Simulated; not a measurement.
# BNH₂ (triplet): correlated methods under varied settings

What do other methods and options give for BNH₂ (triplet) at this geometry, and how long do they take?

Program: an electronic-structure code, Gaussian basis. Level of theory: the settings change from run to run. These are calculated values, not measurements.

22 further runs of the same task are left out: 9 that didn't finish, 13 set aside as unsound or not needed.

### 1 The geometry

The geometry is a PBE0/def2-TZVP stationary point (not a proven minimum).

4 atoms, charge 0, spin multiplicity 3.

Atoms are counted from 1 here; the program's logs count them from 0.

Bond lengths: B1–N2 1.376 Å, B1–H3 1.215 Å, N2–H4 1.012 Å. Angles: N2–B1–H3 113.0°, B1–N2–H4 139.9°.

### 2 CCSD(T) on UHF/6-31G

in.yaml reads:

```yaml
crystal:
  periodic: [false, false, false]
  atoms:
    - {symbol: B, position_ang: [0.000000, -0.124007, 0.773899]}
    - {symbol: N, position_ang: [0.000000, -0.022422, -0.597982]}
    - {symbol: H, position_ang: [0.000000, 0.956413, 1.330586]}
    - {symbol: H, position_ang: [0.000000, 0.685254, -1.321528]}
basis:
  gaussian: {orbitals: 6-31G}
magnetization: {spin_polarized: true, initial_magnetization: 2}
correlation: {method: ccsd_t, electrons: outside_noble_gas}
output: {forces: true}
```

Run with:

```
> dft run in.yaml --threads 1 --pin off --events-out ev --progress --plain --max-ram 2393MiB
```

What it wrote, cut to the lines that bear on the results:

```text
Functional definition: HF
  name "HF"
  cite "Fock, Z. Phys. 61, 126 (1930) doi:10.1007/BF01340294"
  parent pbe
[...]
322 factors; integrals over basis functions are off by at most 2.7e-4 eV
[...]
mean field -2181.16956513 eV, -80.1565030688 hartree, gradient 2.3e-6 eV, S^2 2.004461; 7 other end points of the search recorded, 0 dependent functions left out
determinant -2181.16956513 eV, -80.1565030688 hartree, with singles and doubles -2185.12089454 eV, -80.3017117462 hartree
determinant -2180.43460685 eV, -80.1294938502 hartree, with singles and doubles -2184.16322896 eV, -80.2665181852 hartree
determinant -2177.77739421 eV, -80.0318430868 hartree, with singles and doubles -2181.74425407 eV, -80.1776224979 hartree
2 core orbitals not correlated: weight in the atoms' cores, before any rotation towards them, 1.000 or more for the frozen orbitals, at most 0.000 for the correlated occupied ones
reference -2181.16956513 eV, -80.1565030688 hartree; 6, 4 occupied and 14, 16 virtual orbitals, 322 factors
second order -3.29904835 eV of doubles, -0.00000000 eV of singles
cycle   1  -3.95231899 eV  change   -9.9e-4 eV  update   1.9e-3
[...]
cycle  12  -3.95522817 eV  change    4.1e-7 eV  update   2.2e-7
perturbative correction -0.10542283 eV, -0.0038742176 hartree
[...]
Total energy: -2185.23021614 eV, -80.3057292407 hartree
Atom 0 at     0.000000    -0.124007     0.773899 Å, force    -0.000000    -0.351730     1.254572 eV/Å
Atom 1 at     0.000000    -0.022422    -0.597982 Å, force     0.000000    -0.142171    -1.116340 eV/Å
Atom 2 at     0.000000     0.956413     1.330586 Å, force    -0.000000     0.251710     0.195243 eV/Å
Atom 3 at     0.000000     0.685254    -1.321528 Å, force    -0.000000     0.242191    -0.333476 eV/Å
Dipole moment:     0.000000     0.236105    -0.327115 e Å
```

Wall time 0.75 s (1 thread of Arm Neoverse V2, shared host).

From the report: ⟨S²⟩ of the determinant 2.004 (pure triplet: 2.00); correlation -4.0607 eV; T1 0.028; largest double amplitude 0.08.

### 3 CCSD(T) on ROHF/def2-SVP

in.yaml, as its differences from that of step 2:

```diff
@@ -8,5 +8,4 @@
 basis:
-  gaussian: {orbitals: 6-31G}
-magnetization: {spin_polarized: true, initial_magnetization: 2}
-correlation: {method: ccsd_t, electrons: outside_noble_gas}
-output: {forces: true}
+  gaussian: {orbitals: def2-SVP}
+magnetization: {spin_polarized: false, initial_magnetization: 2}
+correlation: {method: ccsd_t, electrons: valence, diis_vectors: 12}
```

Same command.

What it wrote, cut to the lines that bear on the results:

```text
Functional definition: HF
  name "HF"
  cite "Fock, Z. Phys. 61, 126 (1930) doi:10.1007/BF01340294"
  parent pbe
[...]
393 factors; integrals over basis functions are off by at most 8.8e-4 eV
[...]
mean field -2180.23117979 eV, -80.1220180437 hartree, gradient 9.8e-7 eV, S^2 2.000000; 6 other end points of the search recorded, 0 dependent functions left out
[...]
determinant -2180.23117979 eV, -80.1220180437 hartree, with singles and doubles -2186.46914592 eV, -80.3512590706 hartree
determinant -2179.57381040 eV, -80.0978601641 hartree, with singles and doubles -2185.66435808 eV, -80.3216836629 hartree
2 core orbitals not correlated: weight in the atoms' cores, before any rotation towards them, 1.000 or more for the frozen orbitals, at most 0.000 for the correlated occupied ones
reference -2180.23117979 eV, -80.1220180437 hartree; 6, 4 occupied and 30, 32 virtual orbitals, 393 factors
second order -5.39170677 eV of doubles, -0.07505486 eV of singles
cycle   1  -6.23862779 eV  change   -6.6e-4 eV  update   1.5e-3
[...]
cycle   7  -6.24028034 eV  change   -7.7e-8 eV  update   1.2e-5
perturbative correction -0.18107182 eV, -0.0066542665 hartree
Total energy: -2186.65253196 eV, -80.3579983831 hartree
```

Run time: 1.2 s. Hardware: 1 thread of Arm Neoverse V2, shared host.

From the report: correlation -6.4214 eV; T1 0.028; largest double amplitude 0.07.

### 4 CCSD(T) on ROHF/cc-pVDZ

in.yaml, as its differences from that of step 3:

```diff
@@ -8,4 +8,6 @@
 basis:
-  gaussian: {orbitals: def2-SVP}
+  gaussian: {orbitals: cc-pVDZ}
 magnetization: {spin_polarized: false, initial_magnetization: 2}
-correlation: {method: ccsd_t, electrons: valence, diis_vectors: 12}
+correlation: {method: ccsd_t, electrons: outside_noble_gas}
+scf: {lower_state_search: off}
+output: {forces: true}
```

Launched as before.

What it wrote, cut to the lines that bear on the results:

```text
Functional definition: HF
  name "HF"
  cite "Fock, Z. Phys. 61, 126 (1930) doi:10.1007/BF01340294"
  parent pbe
[...]
355 factors; integrals over basis functions are off by at most 1.1e-3 eV
[...]
mean field -2182.08104068 eV, -80.1899991775 hartree, gradient 8.7e-7 eV, S^2 2.000000; 0 other end points of the search recorded, 0 dependent functions left out
2 core orbitals not correlated: weight in the atoms' cores, before any rotation towards them, 1.000 or more for the frozen orbitals, at most 0.000 for the correlated occupied ones
reference -2182.08104068 eV, -80.1899991775 hartree; 6, 4 occupied and 30, 32 virtual orbitals, 355 factors
second order -5.39382383 eV of doubles, -0.07814952 eV of singles
cycle   1  -5.96619624 eV  change   -4.9e-1 eV  update   6.7e-2
[...]
cycle  16  -6.26507000 eV  change   -2.8e-7 eV  update   2.8e-7
perturbative correction -0.17998501 eV, -0.0066143270 hartree
[...]
Total energy: -2188.52609569 eV, -80.4268505803 hartree
Atom 0 at     0.000000    -0.124007     0.773899 Å, force     0.000000    -0.290344     0.735825 eV/Å
Atom 1 at     0.000000    -0.022422    -0.597982 Å, force     0.000000    -0.372543    -0.632625 eV/Å
Atom 2 at     0.000000     0.956413     1.330586 Å, force    -0.000000     0.296447     0.206679 eV/Å
Atom 3 at     0.000000     0.685254    -1.321528 Å, force     0.000000     0.366440    -0.309879 eV/Å
Dipole moment:     0.000000     0.214355    -0.355676 e Å
Checks for a lower state left out: starts, cluster_reference, orbital_swaps, neighbouring_geometries, increment
```

Wall time 1.7 s (1 thread of Arm Neoverse V2, shared host).

From the report: correlation -6.4451 eV; T1 0.028; largest double amplitude 0.07.

### 5 NEVPT2(10,7)/6-31G

in.yaml, as its differences from that of step 4:

```diff
@@ -8,6 +8,6 @@
 basis:
-  gaussian: {orbitals: cc-pVDZ}
+  gaussian: {orbitals: 6-31G}
 magnetization: {spin_polarized: false, initial_magnetization: 2}
-correlation: {method: ccsd_t, electrons: outside_noble_gas}
-scf: {lower_state_search: off}
+correlation: {method: sc_nevpt2, electrons: outside_noble_gas, active_space: {window: {electrons: 10, orbitals: 7}}}
+accuracy: high
 output: {forces: true}
```

The command is unchanged.

What it wrote, cut to the lines that bear on the results:

```text
Functional definition: HF
  name "HF"
  cite "Fock, Z. Phys. 61, 126 (1930) doi:10.1007/BF01340294"
  parent pbe
[...]
540 factors; integrals over basis functions are off by at most 2.8e-9 eV
[...]
mean field -2181.13147299 eV, -80.1551032086 hartree, gradient 1.5e-8 eV, S^2 2.000000; 6 other end points of the search recorded, 0 dependent functions left out
reference -2181.13147299 eV, -80.1551032086 hartree; 8, 6 occupied and 14, 16 virtual orbitals, 540 factors
state -2181.69631997 eV, -80.1758609521 hartree
state -2181.69631997 eV, -80.1758609521 hartree; corrected -2184.36175859 eV, -80.2738140146 hartree
state -2181.67289285 eV, -80.1750000212 hartree
state -2181.67289285 eV, -80.1750000212 hartree; corrected -2184.19154602 eV, -80.2675588180 hartree
state -2181.69631997 eV, -80.1758609521 hartree; corrected -2184.36175859 eV, -80.2738140146 hartree
[...]
Total energy: -2184.36175859 eV, -80.2738140146 hartree
Atom 0 at     0.000000    -0.124007     0.773899 Å, force    -0.000000     0.027436     1.340331 eV/Å
Atom 1 at     0.000000    -0.022422    -0.597982 Å, force     0.000000     0.015627    -1.299673 eV/Å
Atom 2 at     0.000000     0.956413     1.330586 Å, force     0.000000    -0.085509     0.025628 eV/Å
Atom 3 at     0.000000     0.685254    -1.321528 Å, force    -0.000000     0.042445    -0.066287 eV/Å
Dipole moment:     0.000000     0.238353    -0.340850 e Å
```

Wall time 0.93 s (1 thread of Arm Neoverse V2, shared host).

From the report: 221 determinants; active occupations 2.00, 2.00, 2.00, 1.96, 1.01, 1.00, 0.04.

### 6 BCCD on UHF/6-31G

in.yaml reads:

```yaml
crystal:
  periodic: [false, false, false]
  atoms:
    - {symbol: B, position_ang: [0.000000, -0.124007, 0.773899]}
    - {symbol: N, position_ang: [0.000000, -0.022422, -0.597982]}
    - {symbol: H, position_ang: [0.000000, 0.956413, 1.330586]}
    - {symbol: H, position_ang: [0.000000, 0.685254, -1.321528]}
basis:
  gaussian: {orbitals: 6-31G, fitting: {mean_field: def2-universal-jkfit}}
magnetization: {spin_polarized: true, initial_magnetization: 2}
correlation: {method: bccd, electrons: valence}
```

Launched as before.

What it wrote, cut to the lines that bear on the results:

```text
Functional definition: HF
  name "HF"
  cite "Fock, Z. Phys. 61, 126 (1930) doi:10.1007/BF01340294"
  parent pbe
[...]
188 factors; integrals over basis functions are off by at most 5.5e-2 eV
[...]
mean field -2181.16915536 eV, -80.1564880099 hartree, gradient 1.3e-6 eV, S^2 2.004460; 7 other end points of the search recorded, 0 dependent functions left out
determinant -2181.16915536 eV, -80.1564880099 hartree, with singles and doubles -2185.12031284 eV, -80.3016903690 hartree
determinant -2180.43420875 eV, -80.1294792202 hartree, with singles and doubles -2184.16267401 eV, -80.2664977914 hartree
determinant -2177.77689804 eV, -80.0318248528 hartree, with singles and doubles -2181.74375970 eV, -80.1776043298 hartree
2 core orbitals not correlated: weight in the atoms' cores, before any rotation towards them, 1.000 or more for the frozen orbitals, at most 0.000 for the correlated occupied ones
reference -2181.16915536 eV, -80.1564880099 hartree; 6, 4 occupied and 14, 16 virtual orbitals, 188 factors
second order -3.29800505 eV of doubles, -0.00000000 eV of singles
cycle   1  -3.93503321 eV  change    1.6e-2 eV  update   1.0e-2
[...]
cycle  10  -3.93775692 eV  change   -5.0e-6 eV  update   9.9e-6
Total energy: -2185.10691228 eV, -80.3011979075 hartree
```

Run time: 0.51 s. Hardware: 1 thread of Arm Neoverse V2, shared host.

From the report: ⟨S²⟩ of the determinant 2.004 (pure triplet: 2.00); correlation -3.9378 eV; largest double amplitude 0.08.

### 7 NEVPT2(4,3)/cc-pVDZ

in.yaml reads:

```yaml
crystal:
  periodic: [false, false, false]
  atoms:
    - {symbol: B, position_ang: [0.000000, -0.124007, 0.773899]}
    - {symbol: N, position_ang: [0.000000, -0.022422, -0.597982]}
    - {symbol: H, position_ang: [0.000000, 0.956413, 1.330586]}
    - {symbol: H, position_ang: [0.000000, 0.685254, -1.321528]}
basis:
  gaussian: {orbitals: cc-pVDZ}
magnetization: {spin_polarized: false, initial_magnetization: 2}
correlation: {method: sc_nevpt2, electrons: valence, active_space: {window: {electrons: 4, orbitals: 3}}}
```

Same command.

What it wrote, cut to the lines that bear on the results:

```text
Functional definition: HF
  name "HF"
  cite "Fock, Z. Phys. 61, 126 (1930) doi:10.1007/BF01340294"
  parent pbe
[...]
355 factors; integrals over basis functions are off by at most 1.1e-3 eV
[...]
mean field -2182.08104068 eV, -80.1899991775 hartree, gradient 8.7e-7 eV, S^2 2.000000; 6 other end points of the search recorded, 0 dependent functions left out
reference -2182.08104068 eV, -80.1899991775 hartree; 8, 6 occupied and 30, 32 virtual orbitals, 355 factors
state -2182.08104068 eV, -80.1899991775 hartree
state -2182.08104068 eV, -80.1899991775 hartree; corrected -2187.42332190 eV, -80.3863243911 hartree
WARN: 1 active orbitals are nearly empty or full. The corrections depend on them more than the energy does, and are more stable in an active space without them
Total energy: -2187.42332190 eV, -80.3863243911 hartree
```

Run time: 0.63 s. Hardware: 1 thread of Arm Neoverse V2, shared host.

From the report: 5 determinants; active occupations 2.00, 1.00, 1.00. The report marks this result as in doubt.

### 8 CCSD/6-31G

in.yaml, as its differences from that of step 7:

```diff
@@ -8,4 +8,6 @@
 basis:
-  gaussian: {orbitals: cc-pVDZ}
+  gaussian: {orbitals: 6-31G}
 magnetization: {spin_polarized: false, initial_magnetization: 2}
-correlation: {method: sc_nevpt2, electrons: valence, active_space: {window: {electrons: 4, orbitals: 3}}}
+hamiltonian: {xc: {name: PBE0}}
+correlation: {method: ccsd, electrons: all, diis_vectors: 2}
+scf: {lower_state_search: light}
```

Launched as before.

What it wrote, cut to the lines that bear on the results:

```text
Functional definition: PBE0
  name "PBE0"
  cite "Adamo & Barone, J. Chem. Phys. 110, 6158 (1999) doi:10.1063/1.478522"
  cite "Perdew, Burke & Ernzerhof, Phys. Rev. Lett. 77, 3865 (1996) doi:10.1103/PhysRevLett.77.3865"
  parent pbe
[...]
322 factors; integrals over basis functions are off by at most 2.7e-4 eV
[...]
mean field -2191.26269731 eV, -80.5274188348 hartree, gradient 2.1e-6 eV, S^2 2.000000; 2 other end points of the search recorded, 0 dependent functions left out
[...]
reference -2180.86007974 eV, -80.1451296903 hartree; 8, 6 occupied and 14, 16 virtual orbitals, 322 factors
second order -3.70463095 eV of doubles, -0.21007128 eV of singles
cycle   1  -4.03616394 eV  change   -1.2e-1 eV  update   6.5e-2
[...]
cycle  16  -4.30339903 eV  change   -5.2e-6 eV  update   6.2e-6
Total energy: -2185.16347877 eV, -80.3032766879 hartree
```

Wall time 0.78 s (1 thread of Arm Neoverse V2, shared host).

From the report: correlation -4.3034 eV; T1 0.010; largest double amplitude 0.08. The orbitals are Kohn-Sham ones, so correlation energy and T1 don't compare with those on Hartree-Fock orbitals.

### 9 HF/cc-pVDZ

in.yaml, as its differences from that of step 8:

```diff
@@ -8,6 +8,7 @@
 basis:
-  gaussian: {orbitals: 6-31G}
+  gaussian: {orbitals: cc-pVDZ}
 magnetization: {spin_polarized: false, initial_magnetization: 2}
-hamiltonian: {xc: {name: PBE0}}
-correlation: {method: ccsd, electrons: all, diis_vectors: 2}
-scf: {lower_state_search: light}
+hamiltonian: {xc: hf}
+accuracy: high
+scf: {lower_state_search: off}
+output: {orbitals: {seedname: orbitals}}
```

Same command.

What it wrote:

```text
Functional definition: HF
  name "HF"
  cite "Fock, Z. Phys. 61, 126 (1930) doi:10.1007/BF01340294"
  parent pbe
  exchange = exact_x
  correlation = 0
these checks for a lower state are left out or cut short: stability, starts, cluster_reference, orbital_swaps, neighbouring_geometries, increment
813 factors; integrals over basis functions are off by at most 3.3e-9 eV
mean field evaluation 1: about -2180.0869 eV, gradient 1.8e1 eV
mean field evaluation 2: about -2180.0879 eV, gradient 1.8e1 eV
mean field evaluation 4: about -2181.9900 eV, gradient 2.7e0 eV
mean field evaluation 8: about -2182.0811 eV, gradient 1.6e-3 eV
mean field -2182.08106633 eV, -80.1900001201 hartree, gradient 2.3e-8 eV, S^2 2.000000; 0 other end points of the search recorded, 0 dependent functions left out
reference -2182.08106633 eV, -80.1900001201 hartree; 8, 6 occupied and 30, 32 virtual orbitals, 813 factors
Total energy: -2182.08106633 eV, -80.1900001201 hartree
Checks for a lower state left out: stability, starts, cluster_reference, orbital_swaps, neighbouring_geometries, increment
```

Run time: 0.21 s. Hardware: 1 thread of Arm Neoverse V2, shared host.

### 10 CCSDT(Q) on ROHF/STO-3G

in.yaml, as its differences from that of step 9:

```diff
@@ -8,7 +8,4 @@
 basis:
-  gaussian: {orbitals: cc-pVDZ}
+  gaussian: {orbitals: STO-3G}
 magnetization: {spin_polarized: false, initial_magnetization: 2}
-hamiltonian: {xc: hf}
-accuracy: high
-scf: {lower_state_search: off}
-output: {orbitals: {seedname: orbitals}}
+correlation: {method: ccsdt_q, electrons: valence}
```

Launched as before.

What it wrote, cut to the lines that bear on the results:

```text
Functional definition: HF
  name "HF"
  cite "Fock, Z. Phys. 61, 126 (1930) doi:10.1007/BF01340294"
  parent pbe
[...]
186 factors; integrals over basis functions are off by at most 1.8e-8 eV
[...]
mean field -2153.48850600 eV, -79.1392429086 hartree, gradient 1.8e-6 eV, S^2 2.000000; 6 other end points of the search recorded, 0 dependent functions left out
[...]
determinant -2153.48850600 eV, -79.1392429086 hartree, with singles and doubles -2155.87246427 eV, -79.2268517592 hartree
determinant -2152.61205124 eV, -79.1070337900 hartree, with singles and doubles -2154.66598217 eV, -79.1825143596 hartree
2 core orbitals not correlated: weight in the atoms' cores, before any rotation towards them, 1.000 or more for the frozen orbitals, at most 0.000 for the correlated occupied ones
reference -2153.48850600 eV, -79.1392429086 hartree; 6, 4 occupied and 4, 6 virtual orbitals, 186 factors
second order -1.65225939 eV of doubles, -0.01298263 eV of singles
cycle   1  -2.00683559 eV  change   -3.4e-1 eV  update   7.6e-2
[...]
cycle  19  -2.49862438 eV  change   -5.0e-7 eV  update   5.4e-7
perturbative correction 0.00344240 eV, 0.0001265059 hartree
Total energy: -2155.98368798 eV, -79.2309391550 hartree
```

It took 2 s on 1 thread of Arm Neoverse V2, shared host.

From the report: correlation -2.4952 eV; T1 0.030; largest double amplitude 0.13.

### 11 All runs side by side

Where basis and cores are those of an earlier UCCSDT(Q)/cc-pVDZ run (-2188.5763 eV), and the state is the same kind, the miss against it is given. † marks a result that the program doubts.

```csv
level,correlated,functions,energy (eV),from UCCSDT(Q) (meV),time
CCSD(T) on UHF/6-31G,outside noble gas,22,-2185.2302,,0.75 s
CCSD(T) on ROHF/def2-SVP,valence,38,-2186.6525,,1.2 s
CCSD(T) on ROHF/cc-pVDZ,outside noble gas,38,-2188.5261,50.2,1.7 s
"NEVPT2(10,7)/6-31G",outside noble gas,22,-2184.3618,,0.93 s
BCCD on UHF/6-31G,valence,22,-2185.1069,,0.51 s
"NEVPT2(4,3)/cc-pVDZ †",valence,38,-2187.4233,,0.63 s
CCSD/6-31G (on PBE0 orbitals),all,22,-2185.1635,,0.78 s
HF/cc-pVDZ,,38,-2182.0811,6495.3,0.21 s
CCSDT(Q) on ROHF/STO-3G,valence,12,-2155.9837,,2 s
```

### 12 What came out

| quantity | value |
| --- | --- |
| runs | 9 |
| quickest | HF/cc-pVDZ, 0.21 s |
| slowest | CCSDT(Q) on ROHF/STO-3G, 2 s |

**Reading.** Total energies in different bases, with other cores or another treatment of relativity can't be set against each other. CCSDT(Q) on ROHF/STO-3G took 9 times as long as HF/cc-pVDZ; the jobs differ in more than the method. Hartree-Fock, CASSCF and CASCI lack dynamic correlation by design.
